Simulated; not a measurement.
**Computed properties of BaTiO$_{3}$**

BaTiO3:
```yaml
crystal:
  lattice:
    - [3.94994, 0.00000, 0.00000]
    - [0.00000, 3.94994, 0.00000]
    - [0.00000, 0.00000, 4.13864]
  atoms:
    - { symbol: Ba, position: [0.50000, 0.50000, 0.58863] }
    - { symbol: Ti, position: [0.00000, 0.00000, 0.10712] }
    - { symbol: O, position: [0.00000, 0.50000, 0.06176] }
    - { symbol: O, position: [0.50000, 0.00000, 0.06176] }
    - { symbol: O, position: [0.00000, 0.00000, 0.54073] }
```

Space group P4mm (No. 99); conventional cell a = 3.950 Å, b = 3.950 Å, c = 4.139 Å, α = 90.00°, β = 90.00°, γ = 90.00°.

Method: DFT-HSE06 with PAW potentials. Structure relaxed to zero pressure with the same functional. Other levels are named where they apply.

Cell and energy:

```json
{
  "volume_per_atom": "12.91 Å³",
  "density": "6.00 g/cm³"
}
```

Electronic structure:

```json
{
  "band_gap": "3.37 eV (indirect)",
  "valence_band_maximum": "at A",
  "conduction_band_minimum": "at Γ",
  "smallest_direct_gap_on_the_standard_path": "3.89 eV",
  "Gap with spin–orbit coupling": "3.37 eV (at the special points and the edges found without it)"
}
```

Mechanics:

```json
{
  "Bulk modulus (Birch–Murnaghan fit)": "93.2 GPa",
  "Pressure derivative B′": "12.2"
}
```

Charges:

```json
{
 "bader_charges": "Ba +1.59, Ti +2.37, O -1.34 to -1.28 e"
}
```

Measured values beside these (the calculation is for a static lattice, so differences also hold thermal and zero-point effects unless the basis says static lattice):

```tsv
quantity	measured	HSE06	basis and source
gap (eV)	3.26	3.37 (3.37 with spin–orbit coupling)	optical gap; temperature not stated; as given in Jiangang He, Cesare Franchini, Journal of Physics Condensed Matter (2017), arXiv:1706.08159
```

The cell was relaxed with HSE06 under the symmetry of its start. The run is not spin-polarised. The hybrid was solved on a coarse mesh, the path and, where they were found, the r²SCAN edge points; its band edges are the extreme levels among these. Spin–orbit coupling is left out wherever it is not named.

Potentials: the earlier of the program's two PAW sets. The files were generated under PBE; for other functionals the program regenerates the frozen cores, and for LDA and PBEsol the local potential too.
